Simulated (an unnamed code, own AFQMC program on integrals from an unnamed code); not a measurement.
# SiH2O (singlet): AFQMC on the coupled-cluster ladder at scale of all distances = 1.490, cc-pVDZ

How near does AFQMC come to the top of the ladder for SiH2O (singlet)?

Method: cc-pVDZ, frozen cores; program: unnamed code, Gaussian basis, and an in-house AFQMC program on its integrals; all values are calculated.

Plan: PBE (unrestricted); r2SCAN (unrestricted); PBE0 (unrestricted); B3LYP (unrestricted); wB97M-V (unrestricted); B2PLYP (unrestricted); CCSD(T) on RHF; CCSDT(Q) on RHF; Phaseless AFQMC, CISD trial on RHF; Phaseless AFQMC, single-determinant trial on RHF; UHF; CCSD(T) on UHF; CCSDT(Q) on UHF; Phaseless AFQMC, CISD trial on UHF; Phaseless AFQMC, single-determinant trial on UHF.

7 further runs of the same task are left out: 2 for a known fault of the program, 5 that didn't finish.

### 1 The system

The geometry derives from a PBE0/def2-TZVP stationary point (not a proven minimum). All distances are scaled together.

4 atoms, charge 0, spin multiplicity 1.

Atoms are counted from 1 here; the program's logs count them from 0.

No contacts short enough for the rule that draws bonds.

Geometry (Å):

```xyz
4

Si    0.0000    0.0000    0.7296
O     0.0000    0.0000   -1.5289
H     0.0000    1.8341    1.9689
H     0.0000   -1.8341    1.9689
```

### 2 PBE (unrestricted)

The input, in.yaml:

```yaml
crystal:
  periodic: [false, false, false]
  atoms:
    - {symbol: Si, position_ang: [0.000000, 0.000000, 0.729645]}
    - {symbol: O, position_ang: [0.000000, 0.000000, -1.528896]}
    - {symbol: H, position_ang: [0.000000, 1.834054, 1.968861]}
    - {symbol: H, position_ang: [0.000000, -1.834054, 1.968861]}
basis:
  gaussian: {orbitals: cc-pVDZ}
magnetization: {spin_polarized: true, initial_magnetization: 0}
hamiltonian: {xc: {name: PBE}}
output: {orbitals: {seedname: orbitals}}
```

On the command line:

```
dft run in.yaml --threads 1 --pin off --events-out ev --progress --plain --max-ram 1382MiB
```

Log:

```text
Functional definition: PBE
  name "PBE"
  cite "Perdew, Burke & Ernzerhof, Phys. Rev. Lett. 77, 3865 (1996) doi:10.1103/PhysRevLett.77.3865"
  parent pbe
  parameter kappa = 0.804
  parameter beta = 0.06672455060314922
  exchange = pbe_x(kappa = kappa, mu = beta*pi^2/3)
  correlation = pbe_c(beta = beta)
489 factors; their error is unknown
mean field evaluation 1: about -9926.1927 eV, gradient 5.5e1 eV
mean field evaluation 2: about -9577.6492 eV, gradient 1.4e2 eV
mean field evaluation 4: about -9908.6438 eV, gradient 6.7e1 eV
mean field evaluation 8: about -9943.1070 eV, gradient 9.6e-1 eV
mean field evaluation 16: about -9943.0938 eV, gradient 1.3e-3 eV
mean field evaluation 32: about -9943.0947 eV, gradient 2.8e-1 eV
mean field evaluation 64: about -9943.0836 eV, gradient 4.0e0 eV
mean field evaluation 96: about -9940.1171 eV, gradient 1.7e1 eV
mean field evaluation 128: about -9942.4751 eV, gradient 3.2e-2 eV
mean field evaluation 160: about -9942.6228 eV, gradient 1.9e0 eV
mean field evaluation 192: about -9930.0541 eV, gradient 3.8e1 eV
mean field evaluation 224: about -9941.9823 eV, gradient 6.0e0 eV
mean field -9943.18803746 eV, -365.4054206418 hartree, gradient 7.2e-6 eV, S^2 0.525095; 22 other end points of the search recorded, 0 dependent functions left out
reference -9943.18806791 eV, -365.4054217607 hartree; 12, 12 occupied and 30, 30 virtual orbitals, 489 factors
Total energy: -9943.18806791 eV, -365.4054217607 hartree
```

Run time: 6 s. Hardware: 1 thread of Intel Xeon 6975P-C (Granite Rapids), shared host.

From the report: ⟨S²⟩ of the determinant 0.525 (pure singlet: 0.00). The determinant is far from a pure spin state, so its energy mixes those of several spin states (harmless only where they are near-degenerate, as at dissociation).

### 3 r2SCAN (unrestricted)

in.yaml: that of step 2 with these lines changed.

```diff
@@ -10,3 +10,2 @@
 magnetization: {spin_polarized: true, initial_magnetization: 0}
-hamiltonian: {xc: {name: PBE}}
-output: {orbitals: {seedname: orbitals}}
+hamiltonian: {xc: {name: r2SCAN}}
```

Launched as before.

Log, cut to the lines that bear on the results:

```text
Functional definition: r2SCAN
  name "r2SCAN"
  cite "Furness, Kaplan, Ning, Perdew & Sun, J. Phys. Chem. Lett. 11, 8208 (2020) doi:10.1021/acs.jpclett.0c02405"
  cite "Furness, Kaplan, Ning, Perdew & Sun, J. Phys. Chem. Lett. 11, 9248 (2020) doi:10.1021/acs.jpclett.0c03077"
  parent r2scan
[...]
489 factors; their error is unknown
[...]
mean field -9947.14258290 eV, -365.5507475061 hartree, gradient 1.5e-5 eV, S^2 0.970018; 29 other end points of the search recorded, 0 dependent functions left out
reference -9947.14259276 eV, -365.5507478686 hartree; 12, 12 occupied and 30, 30 virtual orbitals, 489 factors
Total energy: -9947.14259276 eV, -365.5507478686 hartree
```

Run time: 17 s. Hardware: 1 thread of Intel Xeon 6975P-C (Granite Rapids), shared host.

From the report: ⟨S²⟩ of the determinant 0.970 (pure singlet: 0.00). The determinant is far from a pure spin state, so its energy mixes those of several spin states (harmless only where they are near-degenerate, as at dissociation).

### 4 PBE0 (unrestricted)

in.yaml: that of step 3 with these lines changed.

```diff
@@ -10,2 +10,3 @@
 magnetization: {spin_polarized: true, initial_magnetization: 0}
-hamiltonian: {xc: {name: r2SCAN}}
+hamiltonian: {xc: {name: PBE0}}
+output: {orbitals: {seedname: orbitals}}
```

Same command.

Log, cut to the lines that bear on the results:

```text
Functional definition: PBE0
  name "PBE0"
  cite "Adamo & Barone, J. Chem. Phys. 110, 6158 (1999) doi:10.1063/1.478522"
  cite "Perdew, Burke & Ernzerhof, Phys. Rev. Lett. 77, 3865 (1996) doi:10.1103/PhysRevLett.77.3865"
  parent pbe
[...]
400 factors; integrals over basis functions are off by at most 1.2e-3 eV
[...]
mean field -9943.02530160 eV, -365.3994402091 hartree, gradient 5.4e-6 eV, S^2 1.105049; 8 other end points of the search recorded, 0 dependent functions left out
reference -9943.02532600 eV, -365.3994411058 hartree; 12, 12 occupied and 30, 30 virtual orbitals, 400 factors
Total energy: -9943.02532600 eV, -365.3994411058 hartree
```

It took 6.5 s on 1 thread of Intel Xeon 6975P-C (Granite Rapids), shared host.

From the report: ⟨S²⟩ of the determinant 1.105 (pure singlet: 0.00). The determinant is far from a pure spin state, so its energy mixes those of several spin states (harmless only where they are near-degenerate, as at dissociation).

### 5 B3LYP (unrestricted)

in.yaml: that of step 4 with these lines changed.

```diff
@@ -10,3 +10,2 @@
 magnetization: {spin_polarized: true, initial_magnetization: 0}
-hamiltonian: {xc: {name: PBE0}}
-output: {orbitals: {seedname: orbitals}}
+hamiltonian: {xc: {name: B3LYP}}
```

Launched as before.

Log, cut to the lines that bear on the results:

```text
Functional definition: B3LYP
  name "B3LYP"
  cite "Stephens, Devlin, Chabalowski & Frisch, J. Phys. Chem. 98, 11623 (1994) doi:10.1021/j100096a001"
  cite "Becke, Phys. Rev. A 38, 3098 (1988) doi:10.1103/PhysRevA.38.3098"
  cite "Lee, Yang & Parr, Phys. Rev. B 37, 785 (1988) doi:10.1103/PhysRevB.37.785"
  cite "Vosko, Wilk & Nusair, Can. J. Phys. 58, 1200 (1980) doi:10.1139/p80-159"
[...]
400 factors; integrals over basis functions are off by at most 1.2e-3 eV
[...]
mean field -9949.43739804 eV, -365.6350804070 hartree, gradient 1.5e-6 eV, S^2 1.082061; 12 other end points of the search recorded, 0 dependent functions left out
reference -9949.43761971 eV, -365.6350885534 hartree; 12, 12 occupied and 30, 30 virtual orbitals, 400 factors
Total energy: -9949.43761971 eV, -365.6350885534 hartree
```

It took 7.5 s on 1 thread of Intel Xeon 6975P-C (Granite Rapids), shared host.

From the report: ⟨S²⟩ of the determinant 1.082 (pure singlet: 0.00). The determinant is far from a pure spin state, so its energy mixes those of several spin states (harmless only where they are near-degenerate, as at dissociation).

### 6 wB97M-V (unrestricted)

in.yaml: that of step 5 with these lines changed.

```diff
@@ -10,2 +10,3 @@
 magnetization: {spin_polarized: true, initial_magnetization: 0}
-hamiltonian: {xc: {name: B3LYP}}
+hamiltonian: {xc: {name: wB97M-V}}
+output: {orbitals: {seedname: orbitals}}
```

The command is unchanged.

Log, cut to the lines that bear on the results:

```text
Functional definition: wB97M-V
  name "wB97M-V"
  cite "Mardirossian & Head-Gordon, J. Chem. Phys. 144, 214110 (2016) doi:10.1063/1.4952647"
  cite "Becke, J. Chem. Phys. 107, 8554 (1997) doi:10.1063/1.475007"
  cite "Vydrov & Van Voorhis, J. Chem. Phys. 133, 244103 (2010) doi:10.1063/1.3521275"
  # Of w^i u^j: cxij and so on, Table III.
[...]
  gx(w, u) = 1 - cx + cx01*u + cx10*w
  gss(w, u) = css00 + css04*u^4 + css10*w + css20*w^2 + css43*w^4*u^3
  gos(w, u) = cos00 + cos10*w + (cos20 + cos21*u)*w^2 + (cos60 + cos61*u)*w^6
[...]
      + integral(e_c_pw_mod_opposite_spin*gos(b97_w_opposite, b97_u_opposite)) + vv10(b, c)
400 factors; integrals over basis functions are off by at most 1.2e-3 eV
128 factors; integrals over basis functions are off by at most 2.0e-5 eV
[...]
mean field -9947.04669583 eV, -365.5472237213 hartree, gradient 8.9e-7 eV, S^2 1.086028; 10 other end points of the search recorded, 0 dependent functions left out
reference -9947.04672837 eV, -365.5472249172 hartree; 12, 12 occupied and 30, 30 virtual orbitals, 400 factors
Total energy: -9947.04672837 eV, -365.5472249172 hartree
```

It took 19 s on 1 thread of Intel Xeon 6975P-C (Granite Rapids), shared host.

From the report: ⟨S²⟩ of the determinant 1.086 (pure singlet: 0.00). The determinant is far from a pure spin state, so its energy mixes those of several spin states (harmless only where they are near-degenerate, as at dissociation).

### 7 B2PLYP (unrestricted)

in.yaml: that of step 6 with these lines changed.

```diff
@@ -10,3 +10,3 @@
 magnetization: {spin_polarized: true, initial_magnetization: 0}
-hamiltonian: {xc: {name: wB97M-V}}
-output: {orbitals: {seedname: orbitals}}
+hamiltonian: {xc: {name: B2PLYP}}
+correlation: {electrons: outside_noble_gas}
```

Launched as before.

Log, cut to the lines that bear on the results:

```text
Functional definition: B2PLYP
  name "B2PLYP"
  cite "Grimme, J. Chem. Phys. 124, 034108 (2006) doi:10.1063/1.2148954"
  cite "Becke, Phys. Rev. A 38, 3098 (1988) doi:10.1103/PhysRevA.38.3098"
  cite "Lee, Yang & Parr, Phys. Rev. B 37, 785 (1988) doi:10.1103/PhysRevB.37.785"
[...]
400 factors; integrals over basis functions are off by at most 1.2e-3 eV
[...]
mean field -9941.04914412 eV, -365.3268177612 hartree, gradient 1.8e-7 eV, S^2 1.188740; 12 other end points of the search recorded, 0 dependent functions left out
6 core orbitals not correlated: weight in the atoms' cores, before any rotation towards them, 1.000 or more for the frozen orbitals, at most 0.000 for the correlated occupied ones
reference -9941.04928675 eV, -365.3268230027 hartree; 6, 6 occupied and 30, 30 virtual orbitals, 400 factors
second order -8.33424044 eV of doubles, -0.00000000 eV of singles
Total energy: -9943.29953166 eV, -365.4095179782 hartree
```

Wall time 5.5 s (1 thread of Intel Xeon 6975P-C (Granite Rapids), shared host).

From the report: ⟨S²⟩ of the determinant 1.189 (pure singlet: 0.00). The determinant is far from a pure spin state, so its energy mixes those of several spin states (harmless only where they are near-degenerate, as at dissociation).

### 8 CCSD(T) on RHF

in.yaml: that of step 7 with these lines changed.

```diff
@@ -9,4 +9,3 @@
   gaussian: {orbitals: cc-pVDZ}
-magnetization: {spin_polarized: true, initial_magnetization: 0}
-hamiltonian: {xc: {name: B2PLYP}}
-correlation: {electrons: outside_noble_gas}
+magnetization: {spin_polarized: false}
+correlation: {method: ccsd_t, electrons: outside_noble_gas, hamiltonian_folder: ham}
```

The command is unchanged.

Log, cut to the lines that bear on the results:

```text
Functional definition: HF
  name "HF"
  cite "Fock, Z. Phys. 61, 126 (1930) doi:10.1007/BF01340294"
  parent pbe
[...]
400 factors; integrals over basis functions are off by at most 1.2e-3 eV
[...]
mean field -9921.19819087 eV, -364.5973086847 hartree, gradient 1.3e-6 eV, S^2 0.000000; 11 other end points of the search recorded, 0 dependent functions left out; unrestricted orbitals would lower it
[...]
determinant -9921.19819087 eV, -364.5973086847 hartree, with singles and doubles -9930.47883486 eV, -364.9383660609 hartree
determinant -9918.33695270 eV, -364.4921601214 hartree, with singles and doubles -9926.53719742 eV, -364.7935135565 hartree
determinant -9918.17365663 eV, -364.4861591015 hartree, with singles and doubles -9926.10227635 eV, -364.7775305022 hartree
determinant -9911.60283501 eV, -364.2446858610 hartree, with singles and doubles -9929.00562512 eV, -364.8842266014 hartree
determinant -9909.42563238 eV, -364.1646751399 hartree, with singles and doubles -9923.09628023 eV, -364.6670621822 hartree
unrestricted determinant -9923.60403945 eV, -364.6857219896 hartree, S^2 2.2441
6 core orbitals not correlated: weight in the atoms' cores, before any rotation towards them, 1.000 or more for the frozen orbitals, at most 0.000 for the correlated occupied ones
reference -9921.19819087 eV, -364.5973086847 hartree; 6, 6 occupied and 30, 30 virtual orbitals, 400 factors
second order -7.35694571 eV of doubles, -0.00000000 eV of singles
cycle   1  -9.28735616 eV  change   -6.7e-3 eV  update   2.7e-2
[...]
cycle  16  -9.44322059 eV  change   -3.4e-6 eV  update   4.9e-6
perturbative correction -0.92262830 eV, -0.0339059646 hartree
Total energy: -9931.56403975 eV, -364.9782466050 hartree
```

Wall time 2.8 s (1 thread of Intel Xeon 6975P-C (Granite Rapids), shared host).

From the report: correlation -10.3658 eV; T1 0.138; largest double amplitude 0.18.

This run also writes the integrals to the folder ham.

### 9 CCSDT(Q) on RHF

in.yaml: that of step 8 with these lines changed.

```diff
@@ -10,2 +10,2 @@
 magnetization: {spin_polarized: false}
-correlation: {method: ccsd_t, electrons: outside_noble_gas, hamiltonian_folder: ham}
+correlation: {method: ccsdt_q, electrons: outside_noble_gas}
```

The command is unchanged.

Log, cut to the lines that bear on the results:

```text
Functional definition: HF
  name "HF"
  cite "Fock, Z. Phys. 61, 126 (1930) doi:10.1007/BF01340294"
  parent pbe
[...]
730 factors; integrals over basis functions are off by at most 1.1e-7 eV
[...]
mean field -9921.19824347 eV, -364.5973106179 hartree, gradient 1.4e-6 eV, S^2 0.000000; 11 other end points of the search recorded, 0 dependent functions left out; unrestricted orbitals would lower it
[...]
determinant -9921.19824347 eV, -364.5973106179 hartree, with singles and doubles -9930.47891200 eV, -364.9383688956 hartree
determinant -9918.33699666 eV, -364.4921617369 hartree, with singles and doubles -9926.53728721 eV, -364.7935168565 hartree
determinant -9918.17369895 eV, -364.4861606567 hartree, with singles and doubles -9926.10237261 eV, -364.7775340396 hartree
determinant -9911.60293599 eV, -364.2446895720 hartree, with singles and doubles -9929.00573786 eV, -364.8842307446 hartree
determinant -9909.42577552 eV, -364.1646804004 hartree, with singles and doubles -9923.09644624 eV, -364.6670682831 hartree
unrestricted determinant -9923.60411181 eV, -364.6857246486 hartree, S^2 2.2441
6 core orbitals not correlated: weight in the atoms' cores, before any rotation towards them, 1.000 or more for the frozen orbitals, at most 0.000 for the correlated occupied ones
reference -9921.19824347 eV, -364.5973106179 hartree; 6, 6 occupied and 30, 30 virtual orbitals, 730 factors
second order -7.35704104 eV of doubles, -0.00000000 eV of singles
cycle   1  -7.89712197 eV  change   -5.4e-1 eV  update   1.9e-1
[...]
cycle  37  -10.40865103 eV  change   -1.3e-7 eV  update   5.5e-7
perturbative correction -0.72256063 eV, -0.0265536135 hartree
WARN: the results are in doubt because among natural orbitals full CI differs from the method by +0.293 eV
Total energy: -9932.32945513 eV, -365.0063751015 hartree
In doubt: among natural orbitals full CI differs from the method by +0.293 eV
```

Run time: 8.5 s. Hardware: 1 thread of Intel Xeon 6975P-C (Granite Rapids), shared host.

From the report: correlation -11.1312 eV; T1 0.177; largest double amplitude 0.30. Mind the lines of doubt at the end of the log.

### 10 Phaseless AFQMC, CISD trial on RHF

It reads the integrals that the CCSD(T) run on this determinant wrote.

On the command line:

```
afqmc ham --method phaseless --trial cisd --walkers 60 --populations 1 --least-time 40 --time-step 0.005 --steps-per-block 50 --equilibration-blocks 40 --max-blocks 300 --target-error 0.00084 --factor-cut 1e-05 --seed 492 --release-times 0.24,0.51,0.99,1.62,2.4 --release-step 0.03 --release-every 4 --taylor-order 6
```

Log:

```text
orbitals 36  electrons 6 6  factors 239 of 400
reference energy -364.59730868 Eh
CCSD correlation -0.34703223 Eh in 21 cycles, weight of the determinant in the CISD state 0.4995
energy of the start -364.944341 Eh
 block  time / (1/Eh)  mean weight  energy / Eh
     1     0.250  0.9993  -364.938518
     2     0.500  0.9983  -364.942070
     3     0.750  1.0014  -364.952114
     4     1.000  1.0023  -364.963164
     5     1.250  0.9991  -364.959288
     6     1.500  0.9991  -364.953028
     7     1.750  1.0034  -364.963666
     8     2.000  0.9990  -364.974343
     9     2.250  0.9971  -364.962791
    10     2.500  0.9996  -364.964347
    17     4.250  0.9996  -364.957053
    25     6.250  0.9983  -364.965828
    33     8.250  0.9987  -364.958612
    41    10.250  1.0026  -364.959615
    49    12.250  1.0007  -364.959819
    57    14.250  0.9969  -364.951288
    65    16.250  1.0010  -364.978589
    73    18.250  0.9991  -364.941563
    81    20.250  0.9982  -364.958948
    89    22.250  1.0003  -364.956128
    97    24.250  0.9999  -365.001823
   105    26.250  1.0025  -364.965204
   113    28.250  1.0011  -364.940486
   121    30.250  1.0007  -364.950813
   129    32.250  0.9988  -364.952345
   137    34.250  0.9983  -365.011546
   145    36.250  0.9984  -364.975660
   153    38.250  1.0024  -364.946527
   161    40.250  0.9997  -364.963027
   169    42.250  1.0021  -365.003111
   177    44.250  1.0013  -364.971215
   185    46.250  1.0002  -364.947971
   193    48.250  1.0002  -364.972114
   201    50.250  0.9985  -365.020564
   209    52.250  1.0014  -364.912951
   217    54.250  1.0001  -364.966651
   225    56.250  1.0004  -364.970353
   233    58.250  0.9981  -364.981676
   241    60.250  1.0020  -364.958241
   249    62.250  1.0029  -364.974272
   257    64.250  1.0019  -364.977290
   265    66.250  1.0038  -365.017953
   273    68.250  1.0009  -364.975035
   281    70.250  0.9981  -364.959598
   289    72.250  0.9974  -364.963743
   297    74.250  1.0009  -364.964269
   305    76.250  0.9999  -364.916474
   313    78.250  0.9980  -364.948602
   321    80.250  1.0013  -365.000852
   329    82.250  1.0034  -364.987841
   337    84.250  0.9984  -364.958609
blocks merged  error / Eh  count
     1  0.001200  300
     2  0.001467  150
     4  0.001735  75
     8  0.001862  37
    16  0.001749  18
    32  0.001489  9
released: time / (1/Eh)  energy / Eh  error  mean overlap
  0.24  -364.979395  0.009177  0.9845
  0.51  -364.979742  0.008303  0.9888
  0.99  -364.982964  0.008613  1.0112
  1.62  -364.958542  0.024157  1.0406
  2.40  -364.906408  0.067996  1.2362
energy -364.967867 +/- 0.001862 Eh
```

Energy -9931.2816 ± 0.0507 eV. Caveats: constraint bias not in the error; error above the target.

### 11 Phaseless AFQMC, single-determinant trial on RHF

It reads the integrals that the CCSD(T) run on this determinant wrote.

On the command line:

```
afqmc ham --method phaseless --trial hf --walkers 120 --populations 1 --least-time 40 --time-step 0.005 --steps-per-block 20 --equilibration-blocks 160 --max-blocks 600 --target-error 0.00252 --factor-cut 1e-05 --seed 3023 --taylor-order 6
```

Log:

```text
orbitals 36  electrons 6 6  factors 239 of 400
reference energy -364.59730868 Eh
CCSD correlation -0.34703223 Eh in 21 cycles, weight of the determinant in the CISD state 0.4995
energy of the start -364.597309 Eh
 block  time / (1/Eh)  mean weight  energy / Eh
     1     0.100  1.0018  -364.670858
     2     0.200  1.0000  -364.716692
     3     0.300  1.0021  -364.748978
     4     0.400  1.0028  -364.760101
     5     0.500  1.0036  -364.798942
     6     0.600  1.0003  -364.804108
     7     0.700  1.0000  -364.818846
     8     0.800  1.0026  -364.820630
     9     0.900  1.0020  -364.835720
    10     1.000  1.0005  -364.843829
    20     2.000  0.9984  -364.894047
    39     3.900  1.0009  -364.899022
    58     5.800  0.9998  -364.898326
    77     7.700  1.0001  -364.932456
    96     9.600  0.9982  -364.950950
   115    11.500  1.0002  -364.981198
   134    13.400  1.0011  -364.959627
   153    15.300  0.9990  -364.979250
   172    17.200  0.9993  -364.944087
   191    19.100  1.0026  -364.996251
   210    21.000  1.0019  -364.967564
   229    22.900  1.0002  -365.030719
   248    24.800  0.9999  -364.964242
   267    26.700  0.9986  -364.943208
   286    28.600  1.0009  -364.949710
   305    30.500  1.0003  -364.972168
   324    32.400  0.9996  -365.019006
   343    34.300  1.0018  -364.956548
   362    36.200  0.9982  -364.936548
   381    38.100  0.9995  -364.980815
   400    40.000  1.0001  -365.023209
   419    41.900  0.9970  -364.945827
   438    43.800  1.0033  -364.938553
   457    45.700  0.9967  -364.957953
   476    47.600  0.9987  -364.980884
   495    49.500  1.0017  -364.985351
   514    51.400  0.9981  -364.966330
   533    53.300  0.9997  -364.981846
   552    55.200  0.9974  -364.990920
   571    57.100  0.9991  -364.969427
   590    59.000  0.9983  -364.945257
   609    60.900  0.9993  -365.012974
   628    62.800  1.0008  -364.961177
   647    64.700  0.9978  -364.930343
   666    66.600  0.9995  -364.977437
   685    68.500  0.9979  -364.920271
   704    70.400  1.0000  -364.925574
   723    72.300  1.0037  -364.930139
   742    74.200  1.0022  -364.992964
blocks merged  error / Eh  count
     1  0.001638  600
     2  0.002071  300
     4  0.002569  150
     8  0.003243  75
    16  0.003894  37
    32  0.004156  18
    64  0.002107  9
energy -364.967212 +/- 0.004156 Eh
```

Energy -9931.2638 ± 0.1131 eV. Caveats: constraint bias not in the error; error above the target.

(Continued in part 2 of 2.)
